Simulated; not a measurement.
# H2S (singlet): inputs that go wrong at angle H2–S1–H3 = 70.7°

2 inputs are run for H2S (singlet) as typed; the log has to tell whether the result can be used and what must change.

The runs use an electronic-structure code, Gaussian basis; the settings change from run to run.

14 further runs of the same task are left out: 11 that didn't finish, 3 set aside as unsound or not needed. Runs told in other sessions of the task aren't counted.

## 1. What is computed

The geometry derives from a PBE0/def2-TZVP stationary point (not a proven minimum). One angle is set to the value named; bond lengths are kept.

3 atoms, charge 0, spin multiplicity 1.

Atoms are counted from 1 here; the program's logs count them from 0.

Bond lengths: S1–H2 1.341 Å, S1–H3 1.341 Å. Angles: H2–S1–H3 70.7°.

## 2. Input 1

File in.yaml:

```yaml
crystal:
  periodic: [false, false, false]
  atoms:
    - {symbol: S, position_ang: [0.000000, -0.064705, 0.000000]}
    - {symbol: H, position_ang: [0.000000, 1.029218, -0.775972]}
    - {symbol: H, position_ang: [0.000000, 1.029215, 0.775976]}
basis:
  gaussian: {orbitals: def2-mTZVP, point_charges: [{charge: 1.00, position_ang: [3.048, 0.214, 0.873]}]}
magnetization: {spin_polarized: false}
correlation: {method: ccsd_t, frozen_orbitals: {S: 9}}
```

Command:

```bash
> dft run in.yaml --threads 1 --pin off --events-out ev --progress --plain --max-ram 2393MiB
```

Log:

```text
Functional definition: HF
  name "HF"
  cite "Fock, Z. Phys. 61, 126 (1930) doi:10.1007/BF01340294"
  parent pbe
  exchange = exact_x
  correlation = 0
Error: "frozen_orbitals" has no count for H
```

Wall time 0.06 s (1 thread of INTEL XEON PLATINUM 8581C at 2.10GHz, shared host).

**Diagnosis.** The run was refused. The frozen-orbital counts are incomplete or too large. To mend it, leave frozen_orbitals out, or give each element a count that its core has.

## 3. Input 2

File in.yaml:

```yaml
crystal:
  periodic: [false, false, false]
  atoms:
    - {symbol: S, position_ang: [0.000000, -0.064705, 0.000000]}
    - {symbol: H, position_ang: [0.000000, 1.029218, -0.775972]}
    - {symbol: H, position_ang: [0.000000, 1.029215, 0.775976]}
basis:
  gaussian: {orbitals: def2-SVP}
correlation: {active_space: {window: {electrons: 2, orbitals: 2}}}
scf: {omitted_lower_state_checks: [cluster_reference]}
magnetization: {spin_polarized: true, initial_magnetization: 0}
```

The command is unchanged.

Log:

```text
Error: invalid value for `correlation.active_space`: it starts from restricted Hartree–Fock orbitals; set hamiltonian.xc: hf without magnetization.spin_polarized
```

Wall time 0.03 s (1 thread of INTEL XEON PLATINUM 8581C at 2.10GHz, shared host).

**Diagnosis.** The run was refused. An active space is asked on unrestricted orbitals. Cure: drop spin_polarized: true.

## 4. How the runs ended

```csv
input,level,ended,cause,time
1,CCSD(T) on RHF/def2-mTZVP,refused,the frozen-orbital counts are incomplete or too large,0.06 s
2,"CASSCF(2,2)/def2-SVP",refused,an active space is asked on unrestricted orbitals,0.03 s
```

2 refused.

Hardware for the timed runs behind this: one thread of Intel Xeon Platinum 8581C. The machines were shared with other jobs. The program was a development build.
